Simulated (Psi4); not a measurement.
# S2O (Disulfur monoxide), step by step

Aim: a geometry optimisation (BLYP-D3(BJ)/6-31+G*), then vibrational wavenumbers, then a single-point energy (MP2-F12/cc-pVDZ-F12) of S2O (Disulfur monoxide). 

The calculation is run with Psi4 1.11.

**Experimental background.**

NIST CCCBDB quotes, for the gas: dipole moment 1.47 D.

How close the calculation comes is told below.

### 1 The molecule

The species is S2O (3 atoms), meant as a singlet with charge 0. SMILES: `O=S=S`. All atoms were displaced at random from a relaxed shape. The run starts from this shape.

Bond lengths: O1–S2 1.385 Å, S2–S3 1.883 Å. Angles: O1–S2–S3 116.2°.

### 2 A geometry optimisation at BLYP-D3(BJ)/6-31+G(d) (density fitting, Cartesian functions) (run 1)

File job.in:

```
memory 1600 MB

molecule m {
  0 1
  O      0.440351     1.209360     0.430368
  S      0.543356    -0.146904     0.167583
  S     -0.970403    -0.962045    -0.599250
}

set basis 6-31+G*
set geom_maxiter 60

opt("blyp-d3bj")
print_variables()
```

Launch:

```
$ psi4 -n 1 job.in job.out
```

job.out:

```text
Psi4 1.11 release

gradient() will perform analytic gradient computation.

   => Loading Basis Set <=

    Name: 6-31+G*
    Role: ORBITAL
    Keyword: BASIS

   => BLYP-D3(BJ): Empirical Dispersion <=

        s6 =       1.000000
        s8 =       2.699600
        a1 =       0.429800
        a2 =       4.235900

         ---------------------------------------------------------
                                   SCF
                              RKS Reference
                        1 Threads,   1525 MiB Core
         ---------------------------------------------------------

  ==> Geometry <==

    Molecular point group: cs
    Full point group: Cs

    Geometry (in Angstrom), charge = 0, multiplicity = 1:

       Center              X                  Y                   Z               Mass
    ------------   -----------------  -----------------  -----------------  -----------------
         O            0.674202316243     1.441139356114     0.000000000000    15.994914619570
         S            0.675559945693     0.055817667556     0.000000000000    31.972071174400
         S           -1.012848337984    -0.776787567511     0.000000000000    31.972071174400

  Running in cs symmetry.

  Rotational constants: A =      1.43809  B =      0.17643  C =      0.15715 [cm^-1]
  Rotational constants: A =  43112.78842  B =   5289.17527  C =   4711.19510 [MHz]
  Nuclear repulsion =  145.162479242474205

  Charge       = 0
  Multiplicity = 1
  Electrons    = 40
  Nalpha       = 20
  Nbeta        = 20

  ==> Algorithm <==

  SCF Algorithm Type is DF.
  DIIS enabled.
  MOM disabled.
  Fractional occupation disabled.
  Guess Type is SAD.
  Energy threshold   = 1.00e-08
  Density threshold  = 1.00e-08
  Integral threshold = 1.00e-12

  ==> Primary Basis <==

  Basis Set: 6-31+G*
    Blend: 6-31+G*
    Number of shells: 28
    Number of basis functions: 65
    Number of Cartesian functions: 65
    Spherical Harmonics?: false
    Max angular momentum: 2

  ==> DFT Potential <==

   => LibXC <=

    Version 7.1.2

   => Composite Functional: BLYP-D3BJ2B <=

    BLYP GGA Exchange-Correlation Functional

    Deriv               =              1
    GGA                 =           TRUE
    Meta                =          FALSE

    Exchange Hybrid     =          FALSE
    MP2 Hybrid          =          FALSE

   => Exchange Functionals <=

    1.0000     XC_GGA_X_B88

   => Correlation Functionals <=

    1.0000     XC_GGA_C_LYP

   => LibXC Density Thresholds  <==

    XC_GGA_C_LYP:  1.00E-14
    XC_GGA_X_B88:  1.00E-15

   => Molecular Quadrature <=

    Radial Scheme          =       TREUTLER
    Pruning Scheme         =           NONE
    Nuclear Scheme         =       TREUTLER

    Blocking Scheme        =         OCTREE
    BS radius alpha        =              1
    Pruning alpha          =              1
    Radial Points          =             75
    Spherical Points       =            302
    Total Points           =          65862
    Total Blocks           =            569
    Max Points             =            256
    Max Functions          =             64
    Weights Tolerance      =       1.00E-15

   => Loading Basis Set <=

    Name: (6-31+G* AUX)
    Role: JKFIT
    Keyword: DF_BASIS_SCF

  ==> Integral Setup <==

  DFHelper Memory: AOs need 0.015 GiB; user supplied 1.011 GiB.
  SCF_SUBTYPE=INCORE selected. In-core MEM_DF algorithm will be used.
  Using in-core AOs.

  ==> MemDFJK: Density-Fitted J/K Matrices <==

    J tasked:                   Yes
    K tasked:                    No
    wK tasked:                   No
    Memory [MiB]:              1035
    Algorithm:                 Core
    Schwarz Cutoff:           1E-12
    Mask sparsity (%):       0.3787
    Fitting Condition:        1E-10

   => Auxiliary Basis Set <=

  Basis Set: (6-31+G* AUX)
    Blend: HEAVY-AUG-CC-PVDZ-JKFIT
    Number of shells: 108
    Number of basis functions: 401
    Number of Cartesian functions: 401
    Spherical Harmonics?: false
    Max angular momentum: 3

  Cached 100.0% of DFT collocation blocks in 0.107 [GiB].

  Minimum eigenvalue in the overlap matrix is 8.9821020970E-04.
  Reciprocal condition number of the overlap matrix is 1.2329884676E-04.
    Using symmetric orthogonalization.

  ==> Pre-Iterations <==

  SCF Guess: Superposition of Atomic Densities via on-the-fly atomic UHF (no occupation information).

   -------------------------
    Irrep   Nso     Nmo
   -------------------------
     A'        48      48
     A"        17      17
   -------------------------
    Total      65      65
   -------------------------

  ==> Iterations <==

                           Total Energy        Delta E     RMS |[F,P]|

   @DF-RKS iter SAD:  -871.72642670672906   -8.71726e+02   0.00000e+00
[... 4 lines left out ...]
   @DF-RKS iter   5:  -871.52588871524574   -1.40542e-01   1.19510e-03 DIIS/ADIIS
[... 4 lines left out ...]
   @DF-RKS iter  10:  -871.52808164586168   -1.29634e-08   1.48290e-06 DIIS
[... 4 lines left out ...]
  Energy and wave function converged.
[... 39 lines left out ...]
    Two-Electron Energy =                 533.7627653610079506
[... 18 lines left out ...]
 Dipole X            :          0.2977453           -0.0056611            0.2920841
[... 115 lines left out ...]
	Measures of convergence in internal coordinates in au.
[... 135 lines left out ...]
   @DF-RKS iter   0:  -871.49782560460153   -8.71498e+02   7.35625e-03
[... 4 lines left out ...]
   @DF-RKS iter   5:  -871.54601252318776   -1.46116e-04   3.61159e-05 DIIS
[... 4 lines left out ...]
   @DF-RKS iter  10:  -871.54601443401873   -6.36646e-12   2.31711e-08 DIIS
[... 18 lines left out ...]
    Nuclear Repulsion Energy =            140.0016688725402787
[... 4 lines left out ...]
    VV10 Nonlocal Energy =                  0.0000000000000000
[... 58 lines left out ...]
    Weights Tolerance      =       1.00E-15
[... 112 lines left out ...]
    Weights Tolerance      =       1.00E-15
[... 30 lines left out ...]
   @DF-RKS iter   3:  -871.54920178351642   -3.13947e-02   7.44228e-04 DIIS/ADIIS
[... 4 lines left out ...]
   @DF-RKS iter   8:  -871.54983773576691   -8.32074e-09   3.44276e-07 DIIS
[... 15 lines left out ...]
  @DF-RKS Final Energy:  -871.54983773598406
[... 7 lines left out ...]
    Empirical Dispersion Energy =          -0.0054424705603153
[... 18 lines left out ...]
 Dipole Z            :          0.0000000            0.0000000            0.0000000
[... 89 lines left out ...]
	  Convergence Criteria     1.00e-06 *    3.00e-04 *             o    1.20e-03 *             o
[... 87 lines left out ...]
   @DF-RKS iter   2:  -871.54700138612270    2.99823e-03   1.33413e-03 DIIS/ADIIS
[... 4 lines left out ...]
   @DF-RKS iter   7:  -871.55014379766078   -2.13220e-09   4.40012e-07 DIIS
[... 15 lines left out ...]
  @DF-RKS Final Energy:  -871.55014379800787
[... 7 lines left out ...]
    Empirical Dispersion Energy =          -0.0054285426949932
[... 18 lines left out ...]
 Dipole Z            :          0.0000000            0.0000000            0.0000000
[... 89 lines left out ...]
	  Convergence Criteria     1.00e-06 *    3.00e-04 *             o    1.20e-03 *             o
[... 87 lines left out ...]
   @DF-RKS iter   2:  -871.54948506811172    6.70647e-04   6.54144e-04 DIIS/ADIIS
[... 4 lines left out ...]
   @DF-RKS iter   7:  -871.55017760470378   -1.19371e-10   8.33059e-08 DIIS
[... 15 lines left out ...]
  @DF-RKS Final Energy:  -871.55017760471571
[... 7 lines left out ...]
    Empirical Dispersion Energy =          -0.0054255845961398
[... 18 lines left out ...]
 Dipole Z            :          0.0000000            0.0000000            0.0000000
[... 89 lines left out ...]
	  Convergence Criteria     1.00e-06 *    3.00e-04 *             o    1.20e-03 *             o
[... 87 lines left out ...]
   @DF-RKS iter   2:  -871.54998779527818    1.89898e-04   3.55485e-04 DIIS/ADIIS
[... 4 lines left out ...]
   @DF-RKS iter   7:  -871.55018285643291   -1.28466e-11   2.48092e-08 DIIS
[... 18 lines left out ...]
    Nuclear Repulsion Energy =            136.5565324655701716
[... 4 lines left out ...]
    VV10 Nonlocal Energy =                  0.0000000000000000
[... 58 lines left out ...]
    Weights Tolerance      =       1.00E-15
[... 112 lines left out ...]
    Weights Tolerance      =       1.00E-15
[... 24 lines left out ...]
   @DF-RKS iter   3:  -871.55018381117736   -9.25126e-05   1.45367e-05 DIIS
[... 4 lines left out ...]
   @DF-RKS iter   8:  -871.55018413362109   -2.27374e-13   3.17558e-09 DIIS
[... 18 lines left out ...]
    One-Electron Energy =               -1473.4452720958738610
[... 4 lines left out ...]
    Total Energy =                       -871.5501841336210873
[... 97 lines left out ...]
	                                 ==> Convergence Check <==
[... 77 lines left out ...]
   @DF-RKS iter   0:  -871.55018190425903   -8.71550e+02   3.01202e-05
[... 4 lines left out ...]
   @DF-RKS iter   5:  -871.55018436341788   -7.22480e-09   4.96561e-07 DIIS
[... 36 lines left out ...]
  @DF-RKS Final Energy:  -871.55018436385092
[... 7 lines left out ...]
    Empirical Dispersion Energy =          -0.0054248498919760
[... 18 lines left out ...]
 Dipole Z            :          0.0000000            0.0000000            0.0000000
[... 2 lines left out ...]
 ------------------------------------------------------------------------------------

	total time  =          1 seconds =       0.02 minutes

         ------------------------------------------------------------
                                   SCF GRAD
         ------------------------------------------------------------

  ==> Geometry <==

    Molecular point group: cs
    Full point group: Cs

    Geometry (in Angstrom), charge = 0, multiplicity = 1:

       Center              X                  Y                   Z               Mass
    ------------   -----------------  -----------------  -----------------  -----------------
         O            0.732466816924     1.560247361644     0.000000000000    15.994914619570
         S            0.694121395180     0.043989110086     0.000000000000    31.972071174400
         S           -1.060558218571    -0.824546090544     0.000000000000    31.972071174400

  Nuclear repulsion =  136.552146592385100

   => Molecular Quadrature <=

    Radial Scheme          =       TREUTLER
    Pruning Scheme         =           NONE
    Nuclear Scheme         =       TREUTLER

    Blocking Scheme        =         OCTREE
    BS radius alpha        =              1
    Pruning alpha          =              1
    Radial Points          =             75
    Spherical Points       =            302
    Total Points           =          65896
    Total Blocks           =            575
    Max Points             =            254
    Max Functions          =             64
    Weights Tolerance      =       1.00E-15

  -Total Gradient:
     Atom            X                  Y                   Z
    ------   -----------------  -----------------  -----------------
       1       -0.000020838120    -0.000109163970     0.000000000000
       2        0.000041918640     0.000007488456     0.000000000000
       3       -0.000102464691    -0.000087208019     0.000000000000

	total time  =          0 seconds =       0.00 minutes

    			-----------------------------------------

    			 OPTKING 3.0: for geometry optimizations

    			        with contributions from

    			-----------------------------------------

	                            ===> Fragment 1 <==

	 Z (Atomic Numbers)          Masses                          Geom
	       8.000000            15.994915          1.38416168  2.94844020  0.00000000
	      16.000000            31.972071          1.31169933  0.08312737  0.00000000
	      16.000000            31.972071         -2.00416457 -1.55816629  0.00000000

	 - Coordinate -           - BOHR/RAD -       - ANG/DEG -
	 R(1,2)           =         2.866229           1.516743
	 R(2,3)           =         3.699838           1.957870
	 B(1,2,3)         =         2.055706         117.783265

	        --- Internal Coordinate Step in ANG or DEG, aJ/ANG or AJ/DEG ---
	-------------------------------------------------------------------------------
	           Coordinate      Previous         Force          Change          New
	           ----------      --------        ------          ------        ------
	               R(1,2)       1.51674        0.00035        0.00005       1.51680
	               R(2,3)       1.95787       -0.00062       -0.00017       1.95770
	             B(1,2,3)     117.78326        0.00000        0.00100     117.78426
	-------------------------------------------------------------------------------

	                                 ==> Convergence Check <==

	Measures of convergence in internal coordinates in au.

	Criteria marked as inactive (o), active & met (*), and active & unmet ( ).

	----------------------------------------------------------------------------------------------
	   Step    Total Energy     Delta E     Max Force     RMS Force      Max Disp      RMS Disp
	----------------------------------------------------------------------------------------------
	  Convergence Criteria     1.00e-06 *    3.00e-04 *             o    1.20e-03 *             o
	----------------------------------------------------------------------------------------------
	     8    -871.55018436   -2.30e-07 *    7.52e-05 *    4.98e-05 o    3.14e-04 *    1.91e-04 o  ~
	----------------------------------------------------------------------------------------------

Next Geometry in Ang
	Fragment 1 (Ang)

	    O   0.7324540833   1.5602499795   0.0000000000
	    S   0.6940593890   0.0439384368   0.0000000000
	    S  -1.0604834788  -0.8244980351   0.0000000000

    Final optimized geometry and variables:
    Molecular point group: cs
    Full point group: Cs

    Geometry (in Angstrom), charge = 0, multiplicity = 1:

    O            0.732466816924     1.560247361644     0.000000000000
    S            0.694121395180     0.043989110086     0.000000000000
    S           -1.060558218571    -0.824546090544     0.000000000000

  Variable Map:
  ----------------------------------------------------------------------------
  "BLYP-D3(BJ) DISPERSION CORRECTION ENERGY" =>      -0.005424849892
  "CURRENT ENERGY"                           =>    -871.550184363851
  "CURRENT REFERENCE ENERGY"                 =>    -871.550184363851
  "DD SOLVATION ENERGY"                      =>       0.000000000000
  "DFT FUNCTIONAL TOTAL ENERGY"              =>    -871.544759513959
  "DFT TOTAL ENERGY"                         =>    -871.550184363851
  "DFT VV10 ENERGY"                          =>       0.000000000000
  "DFT XC ENERGY"                            =>     -59.833746317064
  "DISPERSION CORRECTION ENERGY"             =>      -0.005424849892
  "GRID ELECTRONS ALPHA"                     =>      19.999999210964
  "GRID ELECTRONS BETA"                      =>      19.999999210964
  "GRID ELECTRONS TOTAL"                     =>      39.999998421929
  "NUCLEAR REPULSION ENERGY"                 =>     136.552146592385
  "ONE-ELECTRON ENERGY"                      =>   -1473.460370733144
  "OPTIMIZATION ITERATIONS"                  =>       8.000000000000
  "PCM POLARIZATION ENERGY"                  =>       0.000000000000
  "PE ENERGY"                                =>       0.000000000000
  "SCF ITERATION ENERGY"                     =>    -871.550184363851
  "SCF ITERATIONS"                           =>       7.000000000000
  "SCF TOTAL ENERGY"                         =>    -871.550184363851
  "TWO-ELECTRON ENERGY"                      =>     525.197210943864
  "XC GRID RADIAL POINTS"                    =>      75.000000000000
  "XC GRID SPHERICAL POINTS"                 =>     302.000000000000
  "XC GRID TOTAL POINTS"                     =>   65896.000000000000

  Array Variable Map:
  ----------------------------------------------------------------------------
  "-D GRADIENT"                              =>       0.000180472306 ... 0.000000000000 3 by 3
  "BLYP-D3(BJ) DISPERSION CORRECTION GRADIENT" =>       0.000180472306 ... 0.000000000000 3 by 3
  "CURRENT DIPOLE"                           =>       0.206042780357 ... 0.000000000000 1 by 3
  "CURRENT GRADIENT"                         =>      -0.000020838120 ... 0.000000000000 3 by 3
  "DFT TOTAL GRADIENT"                       =>      -0.000020838120 ... 0.000000000000 3 by 3
  "DISPERSION CORRECTION GRADIENT"           =>       0.000180472306 ... 0.000000000000 3 by 3
  "SCF DIPOLE"                               =>       0.206042780357 ... 0.000000000000 1 by 3
  "SCF TOTAL ENERGIES"                       =>    -871.550181904259 ... -871.550184363851 1 by 8
  "SCF TOTAL GRADIENT"                       =>      -0.000020838120 ... 0.000000000000 3 by 3

    Psi4 run time: 0:00:12.05

[set-up sections that repeat, and orbital energies of the middle runs, are left out above]
```

On the terminal:

```text
Optimizer: Optimization complete!
```

Wall time 13 s (1 thread of INTEL XEON PLATINUM 8581C at 2.30GHz (Emerald Rapids), shared host); peak memory 0.36 GiB.

Steps, from the record of the run:

```csv
step,energy from the first frame kept (eV),largest force (eV/Å)
0,0.0000,9.0900
1,-0.4880,3.3192
2,-0.5920,0.9154
3,-0.6003,0.3243
4,-0.6013,0.1343
5,-0.6014,0.0629
6,-0.6014,0.0208
7,-0.6014,0.0069
```

After the run. Bond lengths: O1–S2 1.517 Å, S2–S3 1.958 Å. Angles: O1–S2–S3 117.8°.

[end of part 1 of 2]
